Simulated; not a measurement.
**AlHO (singlet): correlated methods under varied settings at distance Al1–H3 = 2.134 Å**

What do other methods and options give for AlHO (singlet) at this geometry, and how long do they take?

Method: the settings change from run to run; program: unnamed code, Gaussian basis.

24 further runs of the same task are left out: 6 for a known fault of the program, 2 for a mislabelled method, 9 that didn't finish, 7 set aside as unsound or not needed.

## Step 1: The system

The geometry derives from a PBE0/def2-TZVP stationary point (not a proven minimum). One bond is set to the value named and the two fragments are kept rigid.

3 atoms, charge 0, spin multiplicity 1.

Atoms are counted from 1 here; the program's logs count them from 0.

Bond lengths: Al1–O2 1.594 Å.

## Step 2: CCSD/6-31G

in.yaml

```yaml
crystal:
  periodic: [false, false, false]
  atoms:
    - {symbol: Al, position_ang: [0.000000, 0.000000, -0.180084]}
    - {symbol: O, position_ang: [0.000000, 0.000000, -1.773832]}
    - {symbol: H, position_ang: [0.000000, 0.000000, 1.953916]}
basis:
  gaussian: {orbitals: 6-31G}
magnetization: {spin_polarized: false}
hamiltonian: {xc: {name: PBE}}
correlation: {method: ccsd, electrons: outside_noble_gas, diis_vectors: 1}
scf: {lower_state_search: off}
```

Launch:

```
$ dft run in.yaml --threads 1 --pin off --events-out ev --progress --plain --max-ram 2393MiB
```

The program printed:

```text
Functional definition: PBE
  name "PBE"
  cite "Perdew, Burke & Ernzerhof, Phys. Rev. Lett. 77, 3865 (1996) doi:10.1103/PhysRevLett.77.3865"
  parent pbe
  parameter kappa = 0.804
  parameter beta = 0.06672455060314922
  exchange = pbe_x(kappa = kappa, mu = beta*pi^2/3)
  correlation = pbe_c(beta = beta)
these checks for a lower state are left out or cut short: stability, starts, cluster_reference, orbital_swaps, neighbouring_geometries, increment
248 factors; integrals over basis functions are off by at most 1.1e-4 eV
mean field evaluation 1: about -8637.5406 eV, gradient 7.6e1 eV
mean field evaluation 2: about -8637.5341 eV, gradient 7.6e1 eV
mean field evaluation 4: about -8641.7183 eV, gradient 5.0e1 eV
mean field evaluation 8: about -8650.9175 eV, gradient 7.7e0 eV
mean field evaluation 16: about -8651.0554 eV, gradient 6.7e-4 eV
mean field -8651.05542292 eV, -317.9204228962 hartree, gradient 3.0e-7 eV, S^2 0.000000; 0 other end points of the search recorded, 0 dependent functions left out
6 core orbitals not correlated: weight in the atoms' cores, before any rotation towards them, 1.000 or more for the frozen orbitals, at most 0.000 for the correlated occupied ones
reference -8630.55713575 eV, -317.1671247372 hartree; 5, 5 occupied and 13, 13 virtual orbitals, 248 factors
second order -6.76559054 eV of doubles, -0.72641672 eV of singles
cycle   1  -4.87286194 eV  change     2.5e0 eV  update   3.2e-1
cycle   2  -6.02036124 eV  change    -1.1e0 eV  update   2.5e-1
cycle   3  -6.12775212 eV  change   -1.1e-1 eV  update   2.8e-2
cycle   4  -6.16390677 eV  change   -3.6e-2 eV  update   1.3e-2
cycle   5  -6.18137331 eV  change   -1.7e-2 eV  update   6.6e-3
cycle   6  -6.19040416 eV  change   -9.0e-3 eV  update   5.1e-3
cycle   7  -6.19061986 eV  change   -2.2e-4 eV  update   2.7e-3
cycle   8  -6.19754478 eV  change   -6.9e-3 eV  update   2.1e-3
cycle   9  -6.19546401 eV  change    2.1e-3 eV  update   1.4e-3
cycle  10  -6.19855986 eV  change   -3.1e-3 eV  update   1.1e-3
cycle  11  -6.19786278 eV  change    7.0e-4 eV  update   7.3e-4
cycle  12  -6.19966303 eV  change   -1.8e-3 eV  update   5.8e-4
cycle  13  -6.19872468 eV  change    9.4e-4 eV  update   4.0e-4
cycle  14  -6.19951221 eV  change   -7.9e-4 eV  update   3.3e-4
cycle  15  -6.19924120 eV  change    2.7e-4 eV  update   2.2e-4
cycle  16  -6.19980031 eV  change   -5.6e-4 eV  update   1.8e-4
cycle  17  -6.19946689 eV  change    3.3e-4 eV  update   1.2e-4
cycle  18  -6.19968237 eV  change   -2.2e-4 eV  update   1.0e-4
cycle  19  -6.19960020 eV  change    8.2e-5 eV  update   7.0e-5
cycle  20  -6.19978613 eV  change   -1.9e-4 eV  update   5.6e-5
cycle  21  -6.19967101 eV  change    1.2e-4 eV  update   3.8e-5
cycle  22  -6.19972955 eV  change   -5.9e-5 eV  update   3.1e-5
cycle  23  -6.19970829 eV  change    2.1e-5 eV  update   2.1e-5
cycle  24  -6.19976971 eV  change   -6.1e-5 eV  update   1.6e-5
cycle  25  -6.19973067 eV  change    3.9e-5 eV  update   1.1e-5
cycle  26  -6.19974565 eV  change   -1.5e-5 eV  update   8.7e-6
cycle  27  -6.19974130 eV  change    4.4e-6 eV  update   5.8e-6
Total energy: -8636.75687705 eV, -317.3949610276 hartree
Checks for a lower state left out: stability, starts, cluster_reference, orbital_swaps, neighbouring_geometries, increment
```

Run time: 0.42 s. Hardware: 1 thread of Arm Neoverse V1, shared host.

From the report: correlation -6.1997 eV; T1 0.020; largest double amplitude 0.16. The orbitals are Kohn-Sham ones, so correlation energy and T1 don't compare with those on Hartree-Fock orbitals.

## Step 3: BCCD(T) on RHF/STO-3G

in.yaml

```yaml
crystal:
  periodic: [false, false, false]
  atoms:
    - {symbol: Al, position_ang: [0.000000, 0.000000, -0.180084]}
    - {symbol: O, position_ang: [0.000000, 0.000000, -1.773832]}
    - {symbol: H, position_ang: [0.000000, 0.000000, 1.953916]}
basis:
  gaussian: {orbitals: STO-3G}
magnetization: {spin_polarized: false}
correlation: {method: bccd_t, electrons: outside_noble_gas}
accuracy: high
scf: {omitted_lower_state_checks: [cluster_reference]}
output: {forces: true}
```

The command is unchanged.

The program printed:

```text
Functional definition: HF
  name "HF"
  cite "Fock, Z. Phys. 61, 126 (1930) doi:10.1007/BF01340294"
  parent pbe
  exchange = exact_x
  correlation = 0
these checks for a lower state are left out or cut short: cluster_reference
242 factors; integrals over basis functions are off by at most 2.4e-8 eV
mean field evaluation 1: about -8516.8228 eV, gradient 3.7e1 eV
mean field evaluation 2: about -8516.8240 eV, gradient 3.7e1 eV
mean field evaluation 4: about -8523.3610 eV, gradient 5.1e0 eV
mean field evaluation 8: about -8523.4815 eV, gradient 1.2e-1 eV
mean field -8523.48179137 eV, -313.2321784095 hartree, gradient 8.4e-9 eV, S^2 0.000000; 0 other end points of the search recorded, 0 dependent functions left out; unrestricted orbitals would lower it
6 core orbitals not correlated: weight in the atoms' cores, before any rotation towards them, 1.000 or more for the frozen orbitals, at most 0.000 for the correlated occupied ones
reference -8523.48179137 eV, -313.2321784095 hartree; 5, 5 occupied and 4, 4 virtual orbitals, 242 factors
second order -3.74423692 eV of doubles, -0.00000000 eV of singles
cycle   1  -2.63194594 eV  change     1.1e0 eV  update   2.4e-1
cycle   2  -3.86376453 eV  change    -1.2e0 eV  update   2.2e-1
cycle   3  -4.04693463 eV  change   -1.8e-1 eV  update   4.8e-2
cycle   4  -4.04708511 eV  change   -1.5e-4 eV  update   2.1e-2
cycle   5  -4.03865782 eV  change    8.4e-3 eV  update   7.8e-3
cycle   6  -4.05185960 eV  change   -1.3e-2 eV  update   5.8e-3
cycle   7  -4.03962608 eV  change    1.2e-2 eV  update   3.0e-3
cycle   8  -4.03902195 eV  change    6.0e-4 eV  update   1.7e-3
cycle   9  -4.04238322 eV  change   -3.4e-3 eV  update   8.2e-4
cycle  10  -4.04234118 eV  change    4.2e-5 eV  update   1.1e-4
cycle  11  -4.04236697 eV  change   -2.6e-5 eV  update   3.0e-5
cycle  12  -4.04240821 eV  change   -4.1e-5 eV  update   1.3e-5
cycle  13  -4.04241664 eV  change   -8.4e-6 eV  update   3.4e-6
cycle  14  -4.04240683 eV  change    9.8e-6 eV  update   1.6e-6
cycle  15  -4.04240787 eV  change   -1.0e-6 eV  update   3.8e-7
cycle  16  -4.04240779 eV  change    7.6e-8 eV  update   1.7e-7
cycle  17  -4.04240794 eV  change   -1.5e-7 eV  update   8.6e-8
cycle  18  -4.04240643 eV  change    1.5e-6 eV  update   2.1e-7
cycle  19  -4.04240679 eV  change   -3.7e-7 eV  update   1.2e-7
cycle  20  -4.04240655 eV  change    2.4e-7 eV  update   6.5e-8
cycle  21  -4.04240643 eV  change    1.2e-7 eV  update   2.8e-8
cycle  22  -4.04240645 eV  change   -1.8e-8 eV  update   1.3e-8
cycle  23  -4.04240645 eV  change  -2.8e-10 eV  update   6.1e-9
cycle  24  -4.04240645 eV  change   7.7e-10 eV  update   2.2e-9
cycle  25  -4.04240645 eV  change    2.9e-9 eV  update  8.6e-10
cycle  26  -4.04240645 eV  change   2.5e-12 eV  update  2.8e-10
perturbative correction -0.82293318 eV, -0.0302422366 hartree
the calculation of the forces begins
mean field evaluation 16: about -8523.4729 eV, gradient 1.1e-1 eV
Total energy: -8528.34713101 eV, -313.4109763431 hartree
Atom 0 at     0.000000     0.000000    -0.180084 Å, force     0.000000     0.000000     3.525978 eV/Å
Atom 1 at     0.000000     0.000000    -1.773832 Å, force    -0.000000    -0.000000     0.222513 eV/Å
Atom 2 at     0.000000     0.000000     1.953916 Å, force    -0.000000    -0.000000    -3.748491 eV/Å
Dipole moment:    -0.000000    -0.000000     0.293256 e Å
Checks for a lower state left out: cluster_reference
```

Run time: 0.33 s. Hardware: 1 thread of Arm Neoverse V1, shared host.

From the report: correlation -4.8653 eV; largest double amplitude 0.26.

## Step 4: CCSDT(Q)/B on RHF/6-31G*

in.yaml

```yaml
crystal:
  periodic: [false, false, false]
  atoms:
    - {symbol: Al, position_ang: [0.000000, 0.000000, -0.180084]}
    - {symbol: O, position_ang: [0.000000, 0.000000, -1.773832]}
    - {symbol: H, position_ang: [0.000000, 0.000000, 1.953916]}
basis:
  gaussian: {orbitals: "6-31G*"}
magnetization: {spin_polarized: false}
correlation: {method: ccsdt_q_b, electrons: valence}
accuracy: high
```

Same command.

The program printed:

```text
Functional definition: HF
  name "HF"
  cite "Fock, Z. Phys. 61, 126 (1930) doi:10.1007/BF01340294"
  parent pbe
  exchange = exact_x
  correlation = 0
622 factors; integrals over basis functions are off by at most 3.2e-9 eV
mean field evaluation 1: about -8625.9968 eV, gradient 5.3e1 eV
mean field evaluation 2: about -8626.0052 eV, gradient 5.3e1 eV
mean field evaluation 4: about -8632.6370 eV, gradient 5.0e0 eV
mean field evaluation 8: about -8632.7662 eV, gradient 4.7e-3 eV
mean field evaluation 16: about -8632.6250 eV, gradient 5.0e0 eV
mean field -8632.76624287 eV, -317.2483079265 hartree, gradient 1.6e-8 eV, S^2 0.000000; 0 other end points of the search recorded, 0 dependent functions left out; unrestricted orbitals would lower it
6 core orbitals not correlated: weight in the atoms' cores, before any rotation towards them, 1.000 or more for the frozen orbitals, at most 0.000 for the correlated occupied ones
reference -8632.76624287 eV, -317.2483079265 hartree; 5, 5 occupied and 25, 25 virtual orbitals, 622 factors
second order -7.16359205 eV of doubles, -0.00000000 eV of singles
cycle   1  -6.66369615 eV  change    5.0e-1 eV  update   2.0e-1
cycle   2  -7.22163115 eV  change   -5.6e-1 eV  update   1.9e-1
cycle   3  -7.62338954 eV  change   -4.0e-1 eV  update   5.3e-2
cycle   4  -7.69447954 eV  change   -7.1e-2 eV  update   2.9e-2
cycle   5  -7.65143603 eV  change    4.3e-2 eV  update   1.4e-2
cycle   6  -7.64845728 eV  change    3.0e-3 eV  update   6.7e-3
cycle   7  -7.65818882 eV  change   -9.7e-3 eV  update   4.1e-3
cycle   8  -7.66307737 eV  change   -4.9e-3 eV  update   1.5e-3
cycle   9  -7.66238932 eV  change    6.9e-4 eV  update   8.7e-4
cycle  10  -7.66252267 eV  change   -1.3e-4 eV  update   5.4e-4
cycle  11  -7.66189636 eV  change    6.3e-4 eV  update   3.1e-4
cycle  12  -7.66171766 eV  change    1.8e-4 eV  update   2.0e-4
cycle  13  -7.66189446 eV  change   -1.8e-4 eV  update   7.7e-5
cycle  14  -7.66188590 eV  change    8.6e-6 eV  update   3.7e-5
cycle  15  -7.66192312 eV  change   -3.7e-5 eV  update   1.8e-5
cycle  16  -7.66190663 eV  change    1.6e-5 eV  update   9.3e-6
cycle  17  -7.66190465 eV  change    2.0e-6 eV  update   4.6e-6
cycle  18  -7.66189809 eV  change    6.6e-6 eV  update   3.1e-6
cycle  19  -7.66189548 eV  change    2.6e-6 eV  update   9.8e-7
cycle  20  -7.66189476 eV  change    7.2e-7 eV  update   4.7e-7
cycle  21  -7.66189465 eV  change    1.1e-7 eV  update   2.6e-7
cycle  22  -7.66189461 eV  change    3.7e-8 eV  update   1.7e-7
cycle  23  -7.66189481 eV  change   -2.0e-7 eV  update   1.2e-7
cycle  24  -7.66189476 eV  change    4.6e-8 eV  update   5.4e-8
cycle  25  -7.66189480 eV  change   -4.3e-8 eV  update   4.4e-8
cycle  26  -7.66189479 eV  change    9.6e-9 eV  update   1.7e-8
cycle  27  -7.66189479 eV  change    6.7e-9 eV  update   6.3e-9
cycle  28  -7.66189478 eV  change    3.9e-9 eV  update   3.4e-9
cycle  29  -7.66189478 eV  change   2.7e-10 eV  update   1.9e-9
cycle  30  -7.66189478 eV  change   -1.2e-9 eV  update   1.2e-9
cycle  31  -7.66189478 eV  change  -8.8e-10 eV  update  6.3e-10
cycle  32  -7.66189479 eV  change  -7.9e-10 eV  update  3.2e-10
cycle  33  -7.66189479 eV  change  -3.2e-10 eV  update  1.9e-10
perturbative correction -0.02881810 eV, -0.0010590458 hartree
Total energy: -8640.45695576 eV, -317.5309364122 hartree
```

Run time: 4.5 s. Hardware: 1 thread of Arm Neoverse V1, shared host.

From the report: correlation -7.6907 eV; T1 0.040; largest double amplitude 0.16.

## Step 5: CASSCF(4,7)/6-31G

in.yaml

```yaml
crystal:
  periodic: [false, false, false]
  atoms:
    - {symbol: Al, position_ang: [0.000000, 0.000000, -0.180084]}
    - {symbol: O, position_ang: [0.000000, 0.000000, -1.773832]}
    - {symbol: H, position_ang: [0.000000, 0.000000, 1.953916]}
basis:
  gaussian: {orbitals: 6-31G}
correlation: {active_space: {window: {electrons: 4, orbitals: 7}, states: [{multiplicity: 1, weights: [0.5, 1, 0.5, 1]}, {multiplicity: 3, weights: [1]}], root: 3}}
```

The command is unchanged.

The program printed:

```text
Functional definition: HF
  name "HF"
  cite "Fock, Z. Phys. 61, 126 (1930) doi:10.1007/BF01340294"
  parent pbe
  exchange = exact_x
  correlation = 0
447 factors; integrals over basis functions are off by at most 1.1e-7 eV
mean field evaluation 1: about -8624.4855 eV, gradient 5.2e1 eV
mean field evaluation 2: about -8624.4902 eV, gradient 5.2e1 eV
mean field evaluation 4: about -8631.2825 eV, gradient 4.0e0 eV
mean field evaluation 8: about -8631.3834 eV, gradient 2.4e-3 eV
mean field -8631.38338165 eV, -317.1974887138 hartree, gradient 3.0e-6 eV, S^2 0.000000; 0 other end points of the search recorded, 0 dependent functions left out
reference -8631.38338165 eV, -317.1974887138 hartree; 11, 11 occupied and 13, 13 virtual orbitals, 447 factors
state -8633.06440244 eV, -317.2592650885 hartree
state -8630.64729797 eV, -317.1704381374 hartree
state -8630.64617500 eV, -317.1703968693 hartree
state -8628.78552626 eV, -317.1020192890 hartree
state -8630.87880418 eV, -317.1789458338 hartree
Total energy: -8628.78552626 eV, -317.1020192890 hartree
```

Wall time 4.7 s (1 thread of Arm Neoverse V1, shared host).

From the report: 441 determinants; active occupations (of the averaged states) 1.59, 1.46, 0.63, 0.27, 0.03, 0.01, 0.00.

## Step 6: CCSDT/6-31G

in.yaml

```yaml
crystal:
  periodic: [false, false, false]
  atoms:
    - {symbol: Al, position_ang: [0.000000, 0.000000, -0.180084]}
    - {symbol: O, position_ang: [0.000000, 0.000000, -1.773832]}
    - {symbol: H, position_ang: [0.000000, 0.000000, 1.953916]}
basis:
  gaussian: {orbitals: 6-31G}
magnetization: {spin_polarized: false}
hamiltonian: {xc: {name: r2SCAN}}
correlation: {method: ccsdt, electrons: all, diis_vectors: 2}
accuracy: high
```

Same command.

The program printed:

```text
Functional definition: r2SCAN
  name "r2SCAN"
  cite "Furness, Kaplan, Ning, Perdew & Sun, J. Phys. Chem. Lett. 11, 8208 (2020) doi:10.1021/acs.jpclett.0c02405"
  cite "Furness, Kaplan, Ning, Perdew & Sun, J. Phys. Chem. Lett. 11, 9248 (2020) doi:10.1021/acs.jpclett.0c03077"
  parent r2scan
  parameter k0 = 0.174
  parameter k1 = 0.065
  parameter a1 = 4.9479
  exchange = r2scan_x(k0 = k0, k1 = k1, a1 = a1)
  correlation = r2scan_c
471 factors; integrals over basis functions are off by at most 2.8e-9 eV
mean field evaluation 1: about -8642.8733 eV, gradient 7.2e1 eV
mean field evaluation 2: about -8642.8705 eV, gradient 7.2e1 eV
mean field evaluation 4: about -8647.5900 eV, gradient 4.5e1 eV
mean field evaluation 8: about -8654.8632 eV, gradient 5.8e0 eV
mean field evaluation 16: about -8654.9360 eV, gradient 5.9e-4 eV
mean field evaluation 32: about -8587.7995 eV, gradient 6.2e1 eV
mean field -8654.93597310 eV, -318.0630304851 hartree, gradient 1.5e-8 eV, S^2 0.000000; 0 other end points of the search recorded, 0 dependent functions left out
reference -8630.81550420 eV, -317.1766196025 hartree; 11, 11 occupied and 13, 13 virtual orbitals, 471 factors
second order -6.67309765 eV of doubles, -0.53067236 eV of singles
cycle   1  -4.94263674 eV  change     2.2e0 eV  update   3.2e-1
cycle   2  -6.21189756 eV  change    -1.3e0 eV  update   3.8e-1
cycle   3  -6.48074493 eV  change   -2.7e-1 eV  update   4.1e-2
cycle   4  -6.47572651 eV  change    5.0e-3 eV  update   2.6e-2
cycle   5  -6.54576156 eV  change   -7.0e-2 eV  update   2.0e-2
cycle   6  -6.57301055 eV  change   -2.7e-2 eV  update   5.3e-3
cycle   7  -6.56594049 eV  change    7.1e-3 eV  update   3.3e-3
cycle   8  -6.56166552 eV  change    4.3e-3 eV  update   2.8e-3
cycle   9  -6.56656069 eV  change   -4.9e-3 eV  update   1.6e-3
cycle  10  -6.56587913 eV  change    6.8e-4 eV  update   1.0e-3
cycle  11  -6.56525361 eV  change    6.3e-4 eV  update   7.3e-4
cycle  12  -6.56677314 eV  change   -1.5e-3 eV  update   5.2e-4
cycle  13  -6.56602478 eV  change    7.5e-4 eV  update   3.6e-4
cycle  14  -6.56646051 eV  change   -4.4e-4 eV  update   2.7e-4
cycle  15  -6.56685534 eV  change   -3.9e-4 eV  update   1.8e-4
cycle  16  -6.56659747 eV  change    2.6e-4 eV  update   1.3e-4
cycle  17  -6.56686399 eV  change   -2.7e-4 eV  update   8.1e-5
cycle  18  -6.56685019 eV  change    1.4e-5 eV  update   6.7e-5
cycle  19  -6.56682557 eV  change    2.5e-5 eV  update   4.9e-5
cycle  20  -6.56695159 eV  change   -1.3e-4 eV  update   3.7e-5
cycle  21  -6.56690295 eV  change    4.9e-5 eV  update   2.9e-5
cycle  22  -6.56693131 eV  change   -2.8e-5 eV  update   1.6e-5
cycle  23  -6.56695066 eV  change   -1.9e-5 eV  update   1.4e-5
cycle  24  -6.56692296 eV  change    2.8e-5 eV  update   9.9e-6
cycle  25  -6.56695541 eV  change   -3.2e-5 eV  update   9.2e-6
cycle  26  -6.56694843 eV  change    7.0e-6 eV  update   6.3e-6
cycle  27  -6.56694941 eV  change   -9.8e-7 eV  update   3.9e-6
cycle  28  -6.56695570 eV  change   -6.3e-6 eV  update   3.1e-6
cycle  29  -6.56694723 eV  change    8.5e-6 eV  update   2.5e-6
cycle  30  -6.56695364 eV  change   -6.4e-6 eV  update   2.2e-6
cycle  31  -6.56695378 eV  change   -1.4e-7 eV  update   1.4e-6
cycle  32  -6.56695255 eV  change    1.2e-6 eV  update   9.8e-7
cycle  33  -6.56695420 eV  change   -1.7e-6 eV  update   6.5e-7
cycle  34  -6.56695323 eV  change    9.7e-7 eV  update   5.8e-7
cycle  35  -6.56695387 eV  change   -6.4e-7 eV  update   3.9e-7
cycle  36  -6.56695331 eV  change    5.7e-7 eV  update   3.5e-7
cycle  37  -6.56695343 eV  change   -1.3e-7 eV  update   2.5e-7
cycle  38  -6.56695391 eV  change   -4.7e-7 eV  update   1.8e-7
cycle  39  -6.56695348 eV  change    4.3e-7 eV  update   1.4e-7
cycle  40  -6.56695365 eV  change   -1.7e-7 eV  update   7.7e-8
cycle  41  -6.56695364 eV  change    1.5e-8 eV  update   5.8e-8
cycle  42  -6.56695358 eV  change    6.1e-8 eV  update   4.0e-8
cycle  43  -6.56695366 eV  change   -8.7e-8 eV  update   3.5e-8
cycle  44  -6.56695357 eV  change    9.2e-8 eV  update   2.5e-8
cycle  45  -6.56695361 eV  change   -4.0e-8 eV  update   2.4e-8
cycle  46  -6.56695362 eV  change   -6.4e-9 eV  update   1.0e-8
cycle  47  -6.56695361 eV  change    9.7e-9 eV  update   6.4e-9
cycle  48  -6.56695361 eV  change   -4.4e-9 eV  update   5.0e-9
cycle  49  -6.56695361 eV  change    6.3e-9 eV  update   2.4e-9
cycle  50  -6.56695361 eV  change   -2.2e-9 eV  update   2.1e-9
cycle  51  -6.56695361 eV  change  -9.5e-10 eV  update  4.5e-10
Total energy: -8637.38245781 eV, -317.4179506964 hartree
```

It took 10 s on 1 thread of Arm Neoverse V1, shared host.

From the report: correlation -6.5670 eV; T1 0.009; largest double amplitude 0.18. The orbitals are Kohn-Sham ones, so correlation energy and T1 don't compare with those on Hartree-Fock orbitals.

(Part 1 of 2 ends here.)
